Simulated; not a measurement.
# C₄H₇NO: one molecule under many settings, part 2 of 2

Gaussian basis; the settings change from run to run.

## 7. r2SCANh/cc-pVDZ

Options: a grid of angular degree 47.

File in.yaml:

```yaml
crystal:
  periodic: [false, false, false]
  atoms:
    - {symbol: C, position_ang: [-1.358359, -0.818924, 1.440142]}
    - {symbol: C, position_ang: [-0.376231, -0.346996, 0.438391]}
    - {symbol: N, position_ang: [0.521226, -1.040097, -0.121270]}
    - {symbol: C, position_ang: [1.241421, -0.148151, -1.021349]}
    - {symbol: C, position_ang: [0.544091, 1.214511, -0.863785]}
    - {symbol: O, position_ang: [-0.477370, 0.966039, 0.112767]}
    - {symbol: H, position_ang: [-1.205517, -1.878267, 1.630580]}
    - {symbol: H, position_ang: [-2.374797, -0.650491, 1.077600]}
    - {symbol: H, position_ang: [-1.245303, -0.256294, 2.369570]}
    - {symbol: H, position_ang: [2.298010, -0.113243, -0.742200]}
    - {symbol: H, position_ang: [1.189783, -0.529701, -2.044490]}
    - {symbol: H, position_ang: [0.064216, 1.566991, -1.778925]}
    - {symbol: H, position_ang: [1.199230, 1.999822, -0.482231]}
basis:
  gaussian: {orbitals: cc-pVDZ, final_grid: {core_spheres: 20, valence_spheres: 16, degree: 47}}
hamiltonian: {xc: {name: r2SCANh}}
```

Started as:

```bash
$ dft run in.yaml --threads 4 --pin off --events-out ev --progress --plain --max-ram 10444MiB
```

Log (excerpt; [...] marks lines left out):

```text
Functional definition: r2SCANh
  name "r2SCANh"
  cite "Bursch, Neugebauer, Ehlert & Grimme, J. Chem. Phys. 156, 134105 (2022) doi:10.1063/5.0086040"
  cite "Furness, Kaplan, Ning, Perdew & Sun, J. Phys. Chem. Lett. 11, 8208 (2020) doi:10.1021/acs.jpclett.0c02405"
  cite "Furness, Kaplan, Ning, Perdew & Sun, J. Phys. Chem. Lett. 11, 9248 (2020) doi:10.1021/acs.jpclett.0c03077"
  parent r2scan
[...]
1459 factors; their error is unknown
[...]
mean field -7794.62785676 eV, -286.4472903473 hartree, gradient 6.2e-5 eV, S^2 0.000000; 0 other end points of the search recorded, 0 dependent functions left out
reference -7794.62786616 eV, -286.4472906928 hartree; 23, 23 occupied and 96, 96 virtual orbitals, 1459 factors
Total energy: -7794.62786616 eV, -286.4472906928 hartree
```

Wall time 2.4 s (4 threads of Arm Neoverse V1, shared host).

## 8. PBE0/def2-mTZVP

Set apart from the defaults: D3(BJ) dispersion, relativity set to scalar.

in.yaml, as its differences from that of step 7:

```diff
@@ -17,3 +17,4 @@
 basis:
-  gaussian: {orbitals: cc-pVDZ, final_grid: {core_spheres: 20, valence_spheres: 16, degree: 47}}
-hamiltonian: {xc: {name: r2SCANh}}
+  gaussian: {orbitals: def2-mTZVP}
+hamiltonian: {xc: {name: PBE0}, dispersion: d3bj, pseudopotentials: {relativity: scalar}}
+output: {forces: true}
```

Same command.

Log (excerpt; [...] marks lines left out):

```text
Functional definition: PBE0
  name "PBE0"
  cite "Adamo & Barone, J. Chem. Phys. 110, 6158 (1999) doi:10.1063/1.478522"
  cite "Perdew, Burke & Ernzerhof, Phys. Rev. Lett. 77, 3865 (1996) doi:10.1103/PhysRevLett.77.3865"
  parent pbe
[...]
1320 factors; integrals over basis functions are off by at most 1.0e-3 eV
[...]
mean field -7795.95613445 eV, -286.4961036520 hartree, gradient 2.5e-5 eV, S^2 0.000000; 0 other end points of the search recorded, 0 dependent functions left out
[...]
reference -7795.95616785 eV, -286.4961048795 hartree; 23, 23 occupied and 117, 117 virtual orbitals, 1320 factors
Total energy: -7796.17558790 eV, -286.5041684176 hartree
Relativity: scalar
Atom 0 at    -1.358359    -0.818924     1.440142 Å, force     0.002375     0.023704    -0.007873 eV/Å
Atom 1 at    -0.376231    -0.346996     0.438391 Å, force    -0.078817    -0.073880     0.089932 eV/Å
[...]
Atom 3 at     1.241421    -0.148151    -1.021349 Å, force     0.041050     0.033129    -0.045834 eV/Å
Atom 4 at     0.544091     1.214511    -0.863785 Å, force     0.065331     0.059334    -0.076557 eV/Å
Atom 5 at    -0.477370     0.966039     0.112767 Å, force    -0.081404     0.116955     0.035959 eV/Å
Atom 6 at    -1.205517    -1.878267     1.630580 Å, force    -0.009468     0.010476     0.005480 eV/Å
Atom 7 at    -2.374797    -0.650491     1.077600 Å, force     0.000732    -0.012639     0.013409 eV/Å
Atom 8 at    -1.245303    -0.256294     2.369570 Å, force    -0.010190    -0.015045     0.001904 eV/Å
Atom 9 at     2.298010    -0.113243    -0.742200 Å, force    -0.012153     0.003694    -0.005281 eV/Å
Atom 10 at     1.189783    -0.529701    -2.044490 Å, force     0.000834     0.008092     0.010645 eV/Å
Atom 11 at     0.064216     1.566991    -1.778925 Å, force     0.013958     0.003533     0.004859 eV/Å
Atom 12 at     1.199230     1.999822    -0.482231 Å, force    -0.002905    -0.003205    -0.013897 eV/Å
Dipole moment:    -0.007718     0.271088    -0.079449 e Å
```

Run time: 2.2 s. Hardware: 4 threads of Arm Neoverse V1, shared host.

Largest force 0.170 eV/Å, dipole 1.36 D.

## 9. B3LYP/x2c-TZVPPall

Options: D3(BJ) dispersion.

in.yaml, as its differences from that of step 8:

```diff
@@ -17,4 +17,4 @@
 basis:
-  gaussian: {orbitals: def2-mTZVP}
-hamiltonian: {xc: {name: PBE0}, dispersion: d3bj, pseudopotentials: {relativity: scalar}}
+  gaussian: {orbitals: x2c-TZVPPall}
+hamiltonian: {xc: {name: B3LYP}, dispersion: d3bj}
 output: {forces: true}
```

The command is unchanged.

Log (excerpt; [...] marks lines left out):

```text
Functional definition: B3LYP
  name "B3LYP"
  cite "Stephens, Devlin, Chabalowski & Frisch, J. Phys. Chem. 98, 11623 (1994) doi:10.1021/j100096a001"
  cite "Becke, Phys. Rev. A 38, 3098 (1988) doi:10.1103/PhysRevA.38.3098"
  cite "Lee, Yang & Parr, Phys. Rev. B 37, 785 (1988) doi:10.1103/PhysRevB.37.785"
  cite "Vosko, Wilk & Nusair, Can. J. Phys. 58, 1200 (1980) doi:10.1139/p80-159"
[...]
1439 factors; their error is unknown
[...]
mean field -7805.98886838 eV, -286.8647998236 hartree, gradient 7.9e-6 eV, S^2 0.000000; 0 other end points of the search recorded, 0 dependent functions left out
[...]
reference -7805.98916316 eV, -286.8648106565 hartree; 23, 23 occupied and 261, 261 virtual orbitals, 1439 factors
Total energy: -7806.42659718 eV, -286.8808860603 hartree
Relativity: scalar
Atom 0 at    -1.358359    -0.818924     1.440142 Å, force    -0.126260    -0.068172     0.132518 eV/Å
[...]
Atom 3 at     1.241421    -0.148151    -1.021349 Å, force     0.343741    -0.036667    -0.283001 eV/Å
Atom 4 at     0.544091     1.214511    -0.863785 Å, force     0.197009     0.372367    -0.294207 eV/Å
Atom 5 at    -0.477370     0.966039     0.112767 Å, force    -0.228288     0.243196     0.125179 eV/Å
Atom 6 at    -1.205517    -1.878267     1.630580 Å, force    -0.022479     0.059362     0.001858 eV/Å
Atom 7 at    -2.374797    -0.650491     1.077600 Å, force     0.041537    -0.015905     0.028780 eV/Å
Atom 8 at    -1.245303    -0.256294     2.369570 Å, force    -0.016557    -0.034708    -0.036561 eV/Å
Atom 9 at     2.298010    -0.113243    -0.742200 Å, force    -0.061798     0.000300    -0.027413 eV/Å
Atom 10 at     1.189783    -0.529701    -2.044490 Å, force     0.012236     0.028039     0.060483 eV/Å
Atom 11 at     0.064216     1.566991    -1.778925 Å, force     0.038447    -0.016728     0.061408 eV/Å
Atom 12 at     1.199230     1.999822    -0.482231 Å, force    -0.045096    -0.049017    -0.033699 eV/Å
Dipole moment:    -0.012165     0.264352    -0.073490 e Å
```

Run time: 5.5 s. Hardware: 4 threads of Arm Neoverse V1, shared host; peak memory 0.86 GiB.

Largest force 0.514 eV/Å, dipole 1.32 D.

## 10. wB97X-V/def2-mTZVP

Options: charge -1, multiplicity 2, coordinates scaled by 0.96, a grid of angular degree 11, the search for lower states set to full.

File in.yaml:

```yaml
crystal:
  periodic: [false, false, false]
  atoms:
    - {symbol: C, position_ang: [-1.304024, -0.786167, 1.382536]}
    - {symbol: C, position_ang: [-0.361181, -0.333116, 0.420856]}
    - {symbol: N, position_ang: [0.500377, -0.998493, -0.116419]}
    - {symbol: C, position_ang: [1.191764, -0.142225, -0.980495]}
    - {symbol: C, position_ang: [0.522328, 1.165931, -0.829233]}
    - {symbol: O, position_ang: [-0.458275, 0.927397, 0.108256]}
    - {symbol: H, position_ang: [-1.157296, -1.803137, 1.565357]}
    - {symbol: H, position_ang: [-2.279805, -0.624472, 1.034496]}
    - {symbol: H, position_ang: [-1.195491, -0.246042, 2.274788]}
    - {symbol: H, position_ang: [2.206089, -0.108713, -0.712512]}
    - {symbol: H, position_ang: [1.142191, -0.508513, -1.962710]}
    - {symbol: H, position_ang: [0.061648, 1.504312, -1.707768]}
    - {symbol: H, position_ang: [1.151261, 1.919829, -0.462942]}
basis:
  gaussian: {orbitals: def2-mTZVP, final_grid: {core_spheres: 5, valence_spheres: 4, degree: 11}}
total_charge: -1
magnetization: {spin_polarized: true, initial_magnetization: 1}
hamiltonian: {xc: {name: wB97X-V}}
scf: {lower_state_search: full}
output: {forces: true}
```

Same command.

Log (excerpt; [...] marks lines left out):

```text
Functional definition: wB97X-V
  name "wB97X-V"
  cite "Mardirossian & Head-Gordon, Phys. Chem. Chem. Phys. 16, 9904 (2014) doi:10.1039/C3CP54374A"
  cite "Becke, J. Chem. Phys. 107, 8554 (1997) doi:10.1063/1.475007"
  cite "Vydrov & Van Voorhis, J. Chem. Phys. 133, 244103 (2010) doi:10.1063/1.3521275"
[...]
      + integral(e_c_pw_opposite_spin*poly(b97_u_opposite, cos0, cos1)) + vv10(b, c)
1317 factors; integrals over basis functions are off by at most 9.9e-4 eV
366 factors; integrals over basis functions are off by at most 7.7e-6 eV
[...]
mean field -7794.94647695 eV, -286.4589994234 hartree, gradient 2.0e-6 eV, S^2 0.750553; 14 other end points of the search recorded, 0 dependent functions left out
[...]
reference -7794.94648031 eV, -286.4589995467 hartree; 24, 23 occupied and 116, 117 virtual orbitals, 1317 factors
Total energy: -7794.94648031 eV, -286.4589995467 hartree
[...]
Atom 3 at     1.191764    -0.142225    -0.980495 Å, force     0.489875     0.568898    -0.625641 eV/Å
Atom 4 at     0.522328     1.165931    -0.829233 Å, force     0.838072     0.159411    -0.776897 eV/Å
Atom 5 at    -0.458275     0.927397     0.108256 Å, force    -2.283541     2.588537     1.152889 eV/Å
Atom 6 at    -1.157296    -1.803137     1.565357 Å, force     0.164860    -1.915037     0.435176 eV/Å
Atom 7 at    -2.279805    -0.624472     1.034496 Å, force    -1.769299     0.317268    -0.720643 eV/Å
Atom 8 at    -1.195491    -0.246042     2.274788 Å, force     0.268734     1.021491     1.599257 eV/Å
Atom 9 at     2.206089    -0.108713    -0.712512 Å, force     2.096928     0.230317     0.706328 eV/Å
Atom 10 at     1.142191    -0.508513    -1.962710 Å, force    -0.286892    -0.673640    -2.101165 eV/Å
Atom 11 at     0.061648     1.504312    -1.707768 Å, force    -1.059184     0.534138    -2.034408 eV/Å
Atom 12 at     1.151261     1.919829    -0.462942 Å, force     1.548178     1.535443     0.938637 eV/Å
Dipole moment:    -0.239018    -0.066372     0.225787 e Å
```

It took 84 s on 4 threads of Arm Neoverse V1, shared host.

Largest force 4.922 eV/Å, ⟨S²⟩ 0.751.

## 11. All runs side by side

| level | charge | multiplicity | geometry | functions | energy (eV) | time |
| --- | --- | --- | --- | --- | --- | --- |
| B2PLYP/6-31G* | 0 | 1 | relaxed | 104 | -7790.405 | 0.85 s |
| B2PLYP/cc-pVDZ | 1 | 2 | relaxed | 119 | -7782.114 | 21 s |
| r2SCANh/6-31G* | 0 | 1 | shaken | 104 | -7761.440 | 1.9 s |
| PBEsol/x2c-TZVPPall | 0 | 1 | relaxed | 284 | -7765.706 | 3.1 s |
| wB97X/x2c-TZVPPall | 0 | 1 | relaxed | 284 | -7803.868 | 11 s |
| r2SCANh/cc-pVDZ | 0 | 1 | relaxed | 119 | -7794.628 | 2.4 s |
| PBE0/def2-mTZVP | 0 | 1 | relaxed | 140 | -7796.176 | 2.2 s |
| B3LYP/x2c-TZVPPall | 0 | 1 | relaxed | 284 | -7806.427 | 5.5 s |
| wB97X-V/def2-mTZVP | -1 | 2 | scaled | 140 | -7794.946 | 84 s |

## 12. What came out

This closing draws on all 2 parts.

```
                                         quantity                     value
                                             runs                         9
                                         quickest     B2PLYP/6-31G*, 0.85 s
                                          slowest  wB97X-V/def2-mTZVP, 84 s
spread of total energies, same state and geometry                   40.7 eV
                  dipole, same state and geometry            1.31 to 1.38 D
```

**Reading.** Run time spans a factor of 98, from B2PLYP/6-31G* to wB97X-V/def2-mTZVP. The jobs differ in tasks and options as well as level. Total energies at one charge and spin differ by 41 eV between levels, so only differences within one level mean anything. At the PBE0-D4/def2-TZVP geometry and in the same state, runs without warnings or point charges leave forces up to 0.77 eV/Å (PBEsol/x2c-TZVPPall). At that geometry and state the dipole changes by 5 % between the lowest and highest value.
